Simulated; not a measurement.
# C₃H₇Cl: a ladder of functionals and wavefunction methods

How much do the methods differ for C₃H₇Cl? The plan is to run it at one geometry with functionals of several rungs and with coupled cluster, and see how far each lands from CCSD(T) at the basis-set limit for the atomisation energy.

Method: functionals in def2-TZVPP, the program's frozen cores in correlated methods; program: unnamed code, Gaussian basis.

Plan: LDA (SPW92), PBE-D4, revPBE-D4, BLYP-D4, r2SCAN-D4, B97M-V, PBE0-D4, B3LYP-D4, r2SCANh-D4, r2SCAN0-D4, HSE06-D4, BHLYP-D4, CAM-B3LYP-D4, LC-ωPBE, ωB97X-V, ωB97M-V, B2PLYP, PBE-QIDH; CCSD(T)/def2-SVP; CCSD(T)/def2-TZVPP; MP2/def2-QZVPP; extrapolation to the limit; RPA on PBE.

### 1 The geometry

The geometry comes from an earlier relaxation with PBE0-D4 in a triple-zeta def2 set; it is a stationary point, not always the lowest conformer.

SMILES `CC(C)Cl`, 11 atoms, charge 0, spin multiplicity 1.

Atoms are counted from 1 here; the program's logs count them from 0.

Bond lengths: C1–C2 1.511 Å, C1–H5 1.090 Å, C1–H6 1.092 Å, C1–H7 1.094 Å, C2–C3 1.511 Å, C2–Cl4 1.804 Å, C2–H8 1.091 Å, C3–H9 1.094 Å, C3–H10 1.092 Å, C3–H11 1.090 Å. Angles: C2–C1–H5 111.3°, C2–C1–H6 110.6°, C2–C1–H7 109.5°, H5–C1–H6 108.5°, H5–C1–H7 108.5°, H6–C1–H7 108.4°, C1–C2–C3 113.3°, C1–C2–Cl4 109.2°, C1–C2–H8 110.2°, C3–C2–Cl4 109.2°, C3–C2–H8 110.2°, Cl4–C2–H8 104.2°, C2–C3–H9 109.5°, C2–C3–H10 110.6°, C2–C3–H11 111.3°, H9–C3–H10 108.4°, H9–C3–H11 108.5°, H10–C3–H11 108.5°.

Coordinates:

```mol
C3H7Cl
  3D, bonds by distance, orders not assigned

 11 10  0  0  0  0  0  0  0  0999 V2000
   -0.4882    0.9653   -0.6919 C   0  0
   -0.0099   -0.4303   -0.3675 C   0  0
    0.6508   -0.5356    0.9869 C   0  0
   -1.4076   -1.5686   -0.4370 Cl  0  0
   -0.9670    1.0024   -1.6707 H   0  0
   -1.2046    1.3099    0.0568 H   0  0
    0.3631    1.6522   -0.6959 H   0  0
    0.6661   -0.7881   -1.1460 H   0  0
    1.5263    0.1194    1.0189 H   0  0
   -0.0385   -0.2271    1.7758 H   0  0
    0.9748   -1.5564    1.1912 H   0  0
  1  2  8  0
  2  3  8  0
  2  4  8  0
  1  5  8  0
  1  6  8  0
  1  7  8  0
  2  8  8  0
  3  9  8  0
  3 10  8  0
  3 11  8  0
M  END
```

### 2 LDA

This LDA is Slater exchange with PW92 correlation.

in.yaml

```yaml
crystal:
  periodic: [false, false, false]
  atoms:
    - {symbol: C, position_ang: [-0.488195, 0.965337, -0.691949]}
    - {symbol: C, position_ang: [-0.009921, -0.430331, -0.367499]}
    - {symbol: C, position_ang: [0.650753, -0.535629, 0.986875]}
    - {symbol: Cl, position_ang: [-1.407555, -1.568605, -0.436956]}
    - {symbol: H, position_ang: [-0.967017, 1.002384, -1.670741]}
    - {symbol: H, position_ang: [-1.204595, 1.309900, 0.056778]}
    - {symbol: H, position_ang: [0.363142, 1.652230, -0.695854]}
    - {symbol: H, position_ang: [0.666090, -0.788054, -1.145958]}
    - {symbol: H, position_ang: [1.526280, 0.119385, 1.018851]}
    - {symbol: H, position_ang: [-0.038462, -0.227132, 1.775769]}
    - {symbol: H, position_ang: [0.974782, -1.556387, 1.191184]}
basis:
  gaussian: {orbitals: def2-TZVPP}
hamiltonian: {xc: lda}
output: {orbitals: {seedname: orbitals}}
```

Run with:

```
$ dft run in.yaml --threads 4 --pin off --events-out ev --progress --plain --max-ram 10444MiB
```

After this run come: PBE-D4 (GGA); revPBE-D4 (GGA); BLYP-D4 (GGA); r2SCAN-D4 (meta-GGA); B97M-V (meta-GGA); B3LYP-D4 (hybrid); r2SCANh-D4 (hybrid); r2SCAN0-D4 (hybrid); HSE06-D4 (hybrid); BHLYP-D4 (hybrid); CAM-B3LYP-D4 (range-separated); LC-ωPBE (range-separated); ωB97X-V (range-separated); ωB97M-V (range-separated); B2PLYP (double hybrid); PBE-QIDH (double hybrid); CCSD(T) in def2-SVP; CCSD(T) in def2-TZVPP; MP2 in def2-QZVPP; RPA on PBE orbitals.

Q: Predict the results of all the runs planned. Wanted: atomisation energy, CCSD(T)/CBS; farthest beyond LDA; mean size of error, GGA; mean size of error, meta-GGA; mean size of error, hybrid; mean size of error, range-separated; mean size of error, double hybrid; gap, smallest and largest; T1 diagnostic.

As calculated:

| quantity | value |
| --- | --- |
| atomisation energy, CCSD(T)/CBS | 989.5 kcal/mol |
| functionals within 4.9 kcal/mol (0.5 %) | revPBE-D4, r2SCAN-D4, B97M-V, B3LYP-D4, r2SCANh-D4, CAM-B3LYP-D4, LC-ωPBE, ωB97X-V, ωB97M-V, PBE-QIDH |
| farthest beyond LDA | BHLYP-D4 (-22.2 kcal/mol) |
| mean size of error, GGA | 9.2 kcal/mol |
| mean size of error, meta-GGA | 2.3 kcal/mol |
| mean size of error, hybrid | 7.3 kcal/mol |
| mean size of error, range-separated | 2.3 kcal/mol |
| mean size of error, double hybrid | 5.5 kcal/mol |
| gap, smallest and largest | 6.59 eV (LDA (SPW92)), 14.25 eV (LC-ωPBE) |
| T1 diagnostic | 0.0086 |
| triples share of the correlation energy | 3.8 % |

In words: LDA overbinds by 131.6 kcal/mol (13 %). PBE-D4 misses by +16.9 kcal/mol. Double hybrids carry the basis error of their MP2 part in triple zeta, and no dispersion term here, so their miss is partly the set-up's. The rungs range-separated, meta-GGA miss on average by less than the doubt on the reference (4.9 kcal/mol), so they tie. Misses under about 4.9 kcal/mol are within the doubt on the reference itself, which lacks core-valence correlation, relativity and higher excitations. Hartree-Fock recovers 76 % of the binding; the rest is correlation. CCSD(T) in def2-SVP is off by -40.7 kcal/mol, so the small basis spoils what the method gains. Orbital gaps span 6.6 to 14.2 eV; exact exchange widens them. Against the measured enthalpy of formation, CCSD(T)/CBS is off by -0.1 kcal/mol and PBE-D4 by -17.0 kcal/mol. Left out at every level are anharmonicity, which would lower the calculated values a little, and the spin-orbit lowering of the C, Cl atoms, which would raise them by several kJ/mol an atom or more for Cl, Br and I; core-valence correlation, missing in the reference, would lower it.

**Sources of the measured values.**

From CRC Handbook of Chemistry and Physics, for the gas of C3H7Cl at 298.15 K: enthalpy of formation -144.9 kJ/mol.
